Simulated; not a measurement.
**SiPH₃+ (doublet): correlated methods under varied settings**

What do other methods and options give for SiPH₃+ (doublet) at this geometry, and how long do they take?

The runs use an electronic-structure code, Gaussian basis; the settings change from run to run.

17 further runs of the same task are left out: 8 that didn't finish, 9 set aside as unsound or not needed. Runs told in other sessions of the task aren't counted.

## Step 1: What is computed

The geometry is a PBE0/def2-TZVP stationary point (not a proven minimum) of the parent state, kept for this charge and spin.

5 atoms, charge 1, spin multiplicity 2.

Atoms are counted from 1 here; the program's logs count them from 0.

Bond lengths: Si1–P2 2.245 Å, Si1–H3 1.494 Å, Si1–H4 1.494 Å, P2–H5 1.424 Å. Angles: P2–Si1–H3 109.9°, P2–Si1–H4 109.9°, H3–Si1–H4 107.8°, Si1–P2–H5 95.3°.

## Step 2: CCSD on UHF/6-31++G**

in.yaml reads:

```yaml
crystal:
  periodic: [false, false, false]
  atoms:
    - {symbol: Si, position_ang: [-0.115193, 0.000000, 1.136422]}
    - {symbol: P, position_ang: [0.110612, 0.000000, -1.097420]}
    - {symbol: H, position_ang: [0.548626, -1.206414, 1.714912]}
    - {symbol: H, position_ang: [0.548640, 1.206407, 1.714913]}
    - {symbol: H, position_ang: [-1.286574, 0.000008, -1.371929]}
basis:
  gaussian: {orbitals: "6-31++G**"}
total_charge: 1
magnetization: {spin_polarized: true, initial_magnetization: 1}
correlation: {method: ccsd, electrons: outside_noble_gas}
scf: {lower_state_search: off}
```

Run with:

```sh
> dft run in.yaml --threads 1 --pin off --events-out ev --progress --plain --max-ram 2393MiB
```

Log:

```text
Functional definition: HF
  name "HF"
  cite "Fock, Z. Phys. 61, 126 (1930) doi:10.1007/BF01340294"
  parent pbe
  exchange = exact_x
  correlation = 0
these checks for a lower state are left out or cut short: stability, starts, cluster_reference, orbital_swaps, neighbouring_geometries, increment
556 factors; integrals over basis functions are off by at most 9.4e-4 eV
mean field evaluation 1: about -17169.8986 eV, gradient 1.1e1 eV
mean field evaluation 2: about -17169.9321 eV, gradient 1.1e1 eV
mean field evaluation 4: about -17171.2149 eV, gradient 1.5e0 eV
mean field evaluation 8: about -17171.2578 eV, gradient 2.8e-1 eV
mean field evaluation 16: about -17171.2291 eV, gradient 2.0e0 eV
mean field -17171.33176481 eV, -631.0348032102 hartree, gradient 2.3e-6 eV, S^2 1.106186; 0 other end points of the search recorded, 0 dependent functions left out
10 core orbitals not correlated: weight in the atoms' cores, before any rotation towards them, 1.000 or more for the frozen orbitals, at most 0.000 for the correlated occupied ones
reference -17171.33176481 eV, -631.0348032102 hartree; 6, 5 occupied and 48, 49 virtual orbitals, 556 factors
second order -4.48366248 eV of doubles, -0.00000000 eV of singles
cycle   1  -5.21083805 eV  change   -7.3e-1 eV  update   8.2e-2
cycle   2  -5.54957530 eV  change   -3.4e-1 eV  update   4.3e-2
cycle   3  -5.61153091 eV  change   -6.2e-2 eV  update   2.9e-2
cycle   4  -5.65328330 eV  change   -4.2e-2 eV  update   2.2e-2
cycle   5  -5.67390192 eV  change   -2.1e-2 eV  update   1.2e-2
cycle   6  -5.68577093 eV  change   -1.2e-2 eV  update   4.7e-3
cycle   7  -5.68742136 eV  change   -1.7e-3 eV  update   2.0e-3
cycle   8  -5.68810920 eV  change   -6.9e-4 eV  update   9.6e-4
cycle   9  -5.68807509 eV  change    3.4e-5 eV  update   5.2e-4
cycle  10  -5.68823578 eV  change   -1.6e-4 eV  update   2.7e-4
cycle  11  -5.68844196 eV  change   -2.1e-4 eV  update   1.3e-4
cycle  12  -5.68839710 eV  change    4.5e-5 eV  update   5.1e-5
cycle  13  -5.68837915 eV  change    1.8e-5 eV  update   2.1e-5
cycle  14  -5.68837697 eV  change    2.2e-6 eV  update   9.2e-6
Total energy: -17177.02014179 eV, -631.2438472083 hartree
Checks for a lower state left out: stability, starts, cluster_reference, orbital_swaps, neighbouring_geometries, increment
```

It took 1.4 s on 1 thread of Arm Neoverse V2, shared host.

From the report: ⟨S²⟩ of the determinant 1.106 (pure doublet: 0.75); correlation -5.6884 eV; T1 0.057; largest double amplitude 0.11.

## Step 3: CCSD(T) on ROHF/def2-SVP

Edit in.yaml of step 2 so:

```diff
@@ -9,6 +9,5 @@
 basis:
-  gaussian: {orbitals: "6-31++G**"}
+  gaussian: {orbitals: def2-SVP}
 total_charge: 1
-magnetization: {spin_polarized: true, initial_magnetization: 1}
-correlation: {method: ccsd, electrons: outside_noble_gas}
-scf: {lower_state_search: off}
+magnetization: {spin_polarized: false, initial_magnetization: 1}
+correlation: {method: ccsd_t, electrons: valence}
```

Launched as before.

Log:

```text
Functional definition: HF
  name "HF"
  cite "Fock, Z. Phys. 61, 126 (1930) doi:10.1007/BF01340294"
  parent pbe
  exchange = exact_x
  correlation = 0
483 factors; integrals over basis functions are off by at most 1.3e-3 eV
mean field evaluation 1: about -17165.4847 eV, gradient 1.3e1 eV
mean field evaluation 2: about -17165.4858 eV, gradient 1.3e1 eV
mean field evaluation 4: about -17166.4888 eV, gradient 1.7e0 eV
mean field evaluation 8: about -17166.5103 eV, gradient 7.2e-4 eV
mean field evaluation 16: about -17166.5089 eV, gradient 1.6e-1 eV
mean field evaluation 32: about -17165.5572 eV, gradient 7.7e-2 eV
mean field evaluation 64: about -17159.5559 eV, gradient 7.4e-4 eV
mean field -17166.51032720 eV, -630.8576186459 hartree, gradient 2.5e-6 eV, S^2 0.750000; 3 other end points of the search recorded, 0 dependent functions left out
mean field evaluation 96: about -17166.4542 eV, gradient 3.7e0 eV
mean field evaluation 128: about -17165.7268 eV, gradient 8.2e-1 eV
determinant -17166.51032720 eV, -630.8576186459 hartree, with singles and doubles -17172.68070464 eV, -631.0843758346 hartree
determinant -17165.55720824 eV, -630.8225921703 hartree, with singles and doubles -17171.51261800 eV, -631.0414494423 hartree
determinant -17163.40693914 eV, -630.7435712384 hartree, with singles and doubles -17169.58667735 eV, -630.9706724289 hartree
10 core orbitals not correlated: weight in the atoms' cores, before any rotation towards them, 1.000 or more for the frozen orbitals, at most 0.000 for the correlated occupied ones
reference -17166.51032720 eV, -630.8576186459 hartree; 6, 5 occupied and 35, 36 virtual orbitals, 483 factors
second order -4.96994285 eV of doubles, -0.07198306 eV of singles
cycle   1  -6.17073286 eV  change   -3.6e-4 eV  update   2.2e-3
cycle   2  -6.17123175 eV  change   -5.0e-4 eV  update   1.6e-3
cycle   3  -6.17104092 eV  change    1.9e-4 eV  update   8.8e-4
cycle   4  -6.17148247 eV  change   -4.4e-4 eV  update   4.0e-4
cycle   5  -6.17193879 eV  change   -4.6e-4 eV  update   1.3e-4
cycle   6  -6.17208578 eV  change   -1.5e-4 eV  update   8.1e-5
cycle   7  -6.17201253 eV  change    7.3e-5 eV  update   5.2e-5
cycle   8  -6.17196395 eV  change    4.9e-5 eV  update   2.3e-5
cycle   9  -6.17197527 eV  change   -1.1e-5 eV  update   1.1e-5
perturbative correction -0.22045242 eV, -0.0081014771 hartree
Total energy: -17172.90275489 eV, -631.0925360306 hartree
```

Run time: 3.4 s. Hardware: 1 thread of Arm Neoverse V2, shared host.

From the report: correlation -6.3924 eV; T1 0.032; largest double amplitude 0.10.

## Step 4: CASSCF(3,6)/STO-3G

Edit in.yaml of step 3 so:

```diff
@@ -9,5 +9,5 @@
 basis:
-  gaussian: {orbitals: def2-SVP}
+  gaussian: {orbitals: STO-3G}
 total_charge: 1
 magnetization: {spin_polarized: false, initial_magnetization: 1}
-correlation: {method: ccsd_t, electrons: valence}
+correlation: {active_space: {window: {electrons: 3, orbitals: 6}, states: [{multiplicity: 2, weights: [1, 1]}]}}
```

The command is unchanged.

Log:

```text
Functional definition: HF
  name "HF"
  cite "Fock, Z. Phys. 61, 126 (1930) doi:10.1007/BF01340294"
  parent pbe
  exchange = exact_x
  correlation = 0
354 factors; integrals over basis functions are off by at most 2.7e-8 eV
mean field evaluation 1: about -16978.6543 eV, gradient 1.4e1 eV
mean field evaluation 2: about -16978.6586 eV, gradient 1.4e1 eV
mean field evaluation 4: about -16979.7401 eV, gradient 1.0e0 eV
mean field evaluation 8: about -16979.7538 eV, gradient 8.4e-3 eV
mean field evaluation 16: about -16978.8976 eV, gradient 1.5e-6 eV
mean field -16979.75378122 eV, -623.9944421693 hartree, gradient 7.8e-6 eV, S^2 0.750000; 3 other end points of the search recorded, 0 dependent functions left out
reference -16979.75378122 eV, -623.9944421693 hartree; 16, 15 occupied and 5, 6 virtual orbitals, 354 factors
state -16980.55692490 eV, -624.0239571554 hartree
state -16979.16705698 eV, -623.9728804513 hartree
Total energy: -16979.86199094 eV, -623.9984188034 hartree
```

It took 0.46 s on 1 thread of Arm Neoverse V2, shared host.

From the report: 90 determinants; active occupations (of the averaged states) 1.83, 0.63, 0.53, 0.01, 0.00, 0.00.

## Step 5: CASCI(7,7)/6-31G

Edit in.yaml of step 4 so:

```diff
@@ -9,5 +9,7 @@
 basis:
-  gaussian: {orbitals: STO-3G}
+  gaussian: {orbitals: 6-31G}
 total_charge: 1
 magnetization: {spin_polarized: false, initial_magnetization: 1}
-correlation: {active_space: {window: {electrons: 3, orbitals: 6}, states: [{multiplicity: 2, weights: [1, 1]}]}}
+correlation: {active_space: {window: {electrons: 7, orbitals: 7}, fixed_orbitals: true}}
+accuracy: high
+scf: {lower_state_search: light}
```

Launched as before.

Log:

```text
Functional definition: HF
  name "HF"
  cite "Fock, Z. Phys. 61, 126 (1930) doi:10.1007/BF01340294"
  parent pbe
  exchange = exact_x
  correlation = 0
721 factors; integrals over basis functions are off by at most 3.8e-9 eV
mean field evaluation 1: about -17167.9512 eV, gradient 1.3e1 eV
mean field evaluation 2: about -17167.9552 eV, gradient 1.3e1 eV
mean field evaluation 4: about -17168.9784 eV, gradient 1.4e0 eV
mean field evaluation 8: about -17168.9992 eV, gradient 3.0e-2 eV
mean field evaluation 16: about -17167.9361 eV, gradient 1.9e0 eV
mean field -17168.99922913 eV, -630.9490841049 hartree, gradient 2.5e-8 eV, S^2 0.750000; 3 other end points of the search recorded, 0 dependent functions left out
reference -17168.99922913 eV, -630.9490841049 hartree; 16, 15 occupied and 16, 17 virtual orbitals, 721 factors
state -17169.59310786 eV, -630.9709087456 hartree
Total energy: -17169.59310786 eV, -630.9709087456 hartree
```

Wall time 0.6 s (1 thread of Arm Neoverse V2, shared host).

From the report: 617 determinants; active occupations 1.99, 1.99, 1.91, 1.00, 0.09, 0.01, 0.01.

## Step 6: CCSD(T) on UHF/cc-pVDZ

Edit in.yaml of step 5 so:

```diff
@@ -9,7 +9,6 @@
 basis:
-  gaussian: {orbitals: 6-31G}
+  gaussian: {orbitals: cc-pVDZ}
 total_charge: 1
-magnetization: {spin_polarized: false, initial_magnetization: 1}
-correlation: {active_space: {window: {electrons: 7, orbitals: 7}, fixed_orbitals: true}}
-accuracy: high
-scf: {lower_state_search: light}
+magnetization: {spin_polarized: true, initial_magnetization: 1}
+correlation: {method: ccsd_t, electrons: outside_noble_gas}
+scf: {lower_state_search: off}
```

Launched as before.

Log:

```text
Functional definition: HF
  name "HF"
  cite "Fock, Z. Phys. 61, 126 (1930) doi:10.1007/BF01340294"
  parent pbe
  exchange = exact_x
  correlation = 0
these checks for a lower state are left out or cut short: stability, starts, cluster_reference, orbital_swaps, neighbouring_geometries, increment
507 factors; integrals over basis functions are off by at most 1.1e-3 eV
mean field evaluation 1: about -17170.9437 eV, gradient 1.0e1 eV
mean field evaluation 2: about -17170.9746 eV, gradient 1.0e1 eV
mean field evaluation 4: about -17172.1282 eV, gradient 1.5e0 eV
mean field evaluation 8: about -17172.1714 eV, gradient 2.2e-1 eV
mean field evaluation 16: about -17172.2136 eV, gradient 3.1e-1 eV
mean field -17172.22909279 eV, -631.0677794051 hartree, gradient 2.9e-6 eV, S^2 1.071029; 0 other end points of the search recorded, 0 dependent functions left out
10 core orbitals not correlated: weight in the atoms' cores, before any rotation towards them, 1.000 or more for the frozen orbitals, at most 0.000 for the correlated occupied ones
reference -17172.22909279 eV, -631.0677794051 hartree; 6, 5 occupied and 35, 36 virtual orbitals, 507 factors
second order -4.74895836 eV of doubles, -0.00000000 eV of singles
cycle   1  -5.54181434 eV  change   -7.9e-1 eV  update   8.5e-2
cycle   2  -5.89414209 eV  change   -3.5e-1 eV  update   4.3e-2
cycle   3  -5.95594145 eV  change   -6.2e-2 eV  update   2.9e-2
cycle   4  -5.99299062 eV  change   -3.7e-2 eV  update   2.1e-2
cycle   5  -6.01138158 eV  change   -1.8e-2 eV  update   1.1e-2
cycle   6  -6.02230712 eV  change   -1.1e-2 eV  update   4.6e-3
cycle   7  -6.02404693 eV  change   -1.7e-3 eV  update   1.9e-3
cycle   8  -6.02466251 eV  change   -6.2e-4 eV  update   8.5e-4
cycle   9  -6.02458691 eV  change    7.6e-5 eV  update   4.3e-4
cycle  10  -6.02466934 eV  change   -8.2e-5 eV  update   2.3e-4
cycle  11  -6.02483043 eV  change   -1.6e-4 eV  update   1.1e-4
cycle  12  -6.02480120 eV  change    2.9e-5 eV  update   4.7e-5
cycle  13  -6.02478609 eV  change    1.5e-5 eV  update   2.0e-5
cycle  14  -6.02478065 eV  change    5.4e-6 eV  update   8.7e-6
perturbative correction -0.21069495 eV, -0.0077428967 hartree
Total energy: -17178.46456839 eV, -631.2969289070 hartree
Checks for a lower state left out: stability, starts, cluster_reference, orbital_swaps, neighbouring_geometries, increment
```

It took 1.1 s on 1 thread of Arm Neoverse V2, shared host.

From the report: ⟨S²⟩ of the determinant 1.071 (pure doublet: 0.75); correlation -6.2355 eV; T1 0.055; largest double amplitude 0.10.

## Step 7: BCCD on ROHF/def2-SVP

Edit in.yaml of step 6 so:

```diff
@@ -9,6 +9,7 @@
 basis:
-  gaussian: {orbitals: cc-pVDZ}
+  gaussian: {orbitals: def2-SVP, fitting: {mean_field: def2-universal-jkfit}}
 total_charge: 1
-magnetization: {spin_polarized: true, initial_magnetization: 1}
-correlation: {method: ccsd_t, electrons: outside_noble_gas}
-scf: {lower_state_search: off}
+magnetization: {spin_polarized: false, initial_magnetization: 1}
+correlation: {method: bccd, electrons: valence}
+accuracy: high
+output: {forces: true}
```

The command is unchanged.

Log:

```text
Functional definition: HF
  name "HF"
  cite "Fock, Z. Phys. 61, 126 (1930) doi:10.1007/BF01340294"
  parent pbe
  exchange = exact_x
  correlation = 0
310 factors; integrals over basis functions are off by at most 4.0e-1 eV
mean field evaluation 1: about -17165.4853 eV, gradient 1.3e1 eV
mean field evaluation 2: about -17166.3642 eV, gradient 4.8e0 eV
mean field evaluation 4: about -17166.5078 eV, gradient 3.8e-1 eV
mean field evaluation 8: about -17165.4855 eV, gradient 1.3e1 eV
mean field evaluation 16: about -17165.5571 eV, gradient 8.3e-5 eV
mean field evaluation 32: about -17163.4004 eV, gradient 2.5e-1 eV
mean field evaluation 64: about -17163.4069 eV, gradient 2.7e-2 eV
mean field -17166.51023398 eV, -630.8576152201 hartree, gradient 1.0e-8 eV, S^2 0.750000; 3 other end points of the search recorded, 0 dependent functions left out
mean field evaluation 96: about -17164.3319 eV, gradient 1.0e1 eV
determinant -17166.51023398 eV, -630.8576152201 hartree, with singles and doubles -17172.67831935 eV, -631.0842881768 hartree
determinant -17165.55714330 eV, -630.8225897837 hartree, with singles and doubles -17171.51029188 eV, -631.0413639590 hartree
determinant -17163.40692439 eV, -630.7435706964 hartree, with singles and doubles -17169.58449600 eV, -630.9705922655 hartree
10 core orbitals not correlated: weight in the atoms' cores, before any rotation towards them, 1.000 or more for the frozen orbitals, at most 0.000 for the correlated occupied ones
reference -17166.51023398 eV, -630.8576152201 hartree; 6, 5 occupied and 35, 36 virtual orbitals, 310 factors
second order -4.96238940 eV of doubles, -0.07198729 eV of singles
cycle   1  -6.16101476 eV  change    7.1e-3 eV  update   1.5e-2
cycle   2  -6.15932711 eV  change    1.7e-3 eV  update   5.2e-3
cycle   3  -6.15833133 eV  change    1.0e-3 eV  update   3.7e-3
cycle   4  -6.15674634 eV  change    1.6e-3 eV  update   2.7e-3
cycle   5  -6.15786148 eV  change   -1.1e-3 eV  update   1.8e-3
cycle   6  -6.15797385 eV  change   -1.1e-4 eV  update   7.8e-4
cycle   7  -6.15799270 eV  change   -1.9e-5 eV  update   3.6e-4
cycle   8  -6.15799394 eV  change   -1.2e-6 eV  update   1.9e-4
cycle   9  -6.15791938 eV  change    7.5e-5 eV  update   9.5e-5
cycle  10  -6.15790038 eV  change    1.9e-5 eV  update   4.3e-5
cycle  11  -6.15789974 eV  change    6.4e-7 eV  update   2.0e-5
cycle  12  -6.15789846 eV  change    1.3e-6 eV  update   8.6e-6
cycle  13  -6.15789788 eV  change    5.8e-7 eV  update   3.1e-6
cycle  14  -6.15789729 eV  change    5.9e-7 eV  update   1.4e-6
cycle  15  -6.15789718 eV  change    1.1e-7 eV  update   6.6e-7
cycle  16  -6.15789725 eV  change   -6.5e-8 eV  update   3.7e-7
cycle  17  -6.15789719 eV  change    5.6e-8 eV  update   2.3e-7
cycle  18  -6.15789719 eV  change    7.3e-9 eV  update   1.7e-7
cycle  19  -6.15789712 eV  change    6.7e-8 eV  update   1.3e-7
cycle  20  -6.15789717 eV  change   -5.6e-8 eV  update   9.3e-8
cycle  21  -6.15789716 eV  change    1.4e-8 eV  update   6.7e-8
cycle  22  -6.15789714 eV  change    2.3e-8 eV  update   4.6e-8
cycle  23  -6.15789716 eV  change   -1.9e-8 eV  update   3.8e-8
cycle  24  -6.15789708 eV  change    7.2e-8 eV  update   6.1e-8
cycle  25  -6.15789708 eV  change    7.6e-9 eV  update   2.1e-8
cycle  26  -6.15789708 eV  change   -3.3e-9 eV  update   9.5e-9
cycle  27  -6.15789708 eV  change   -4.2e-9 eV  update   5.0e-9
cycle  28  -6.15789709 eV  change   -1.8e-9 eV  update   2.4e-9
cycle  29  -6.15789709 eV  change  -1.5e-10 eV  update   1.1e-9
the calculation of the forces begins
Total energy: -17172.66813106 eV, -631.0839137640 hartree
Atom 0 at    -0.115193     0.000000     1.136422 Å, force     2.476967    -0.000014    -0.641065 eV/Å
Atom 1 at     0.110612     0.000000    -1.097420 Å, force    -0.923549     0.000005     0.389755 eV/Å
Atom 2 at     0.548626    -1.206414     1.714912 Å, force    -0.797585    -0.021456     0.338358 eV/Å
Atom 3 at     0.548640     1.206407     1.714913 Å, force    -0.797585     0.021464     0.338358 eV/Å
Atom 4 at    -1.286574     0.000008    -1.371929 Å, force     0.041752    -0.000000    -0.425407 eV/Å
Dipole moment:    -0.315604     0.000002     0.412778 e Å
```

It took 7.5 s on 1 thread of Arm Neoverse V2, shared host.

From the report: correlation -6.1579 eV; largest double amplitude 0.10.

## Step 8: All runs side by side

Where basis and cores are those of an earlier UCCSDT(Q)/cc-pVDZ run (-17178.5393 eV), and the records show the same count of frozen orbitals and kind of state, the miss against it is given; a blank cell means that this couldn't be shown.

| level | correlated | functions | energy (eV) | from UCCSDT(Q) (meV) | time |
| --- | --- | --- | --- | --- | --- |
| CCSD on UHF/6-31++G** | outside noble gas | 64 | -17177.0201 |  | 1.4 s |
| CCSD(T) on ROHF/def2-SVP | valence | 51 | -17172.9028 |  | 3.4 s |
| CASSCF(3,6)/STO-3G (mean of several states) |  | 21 | -16979.8620 |  | 0.46 s |
| CASCI(7,7)/6-31G |  | 32 | -17169.5931 |  | 0.6 s |
| CCSD(T) on UHF/cc-pVDZ | outside noble gas | 51 | -17178.4646 | 74.7 | 1.1 s |
| BCCD on ROHF/def2-SVP | valence | 51 | -17172.6681 |  | 7.5 s |

## Step 9: Summary of results

| quantity | value |
| --- | --- |
| runs | 6 |
| quickest | CASSCF(3,6)/STO-3G (mean of several states), 0.46 s |
| slowest | BCCD on ROHF/def2-SVP, 7.5 s |

What this shows: Total energies in different bases, with other cores or another treatment of relativity can't be set against each other. BCCD on ROHF/def2-SVP took 16 times as long as CASSCF(3,6)/STO-3G (mean of several states); the jobs differ in more than the method.
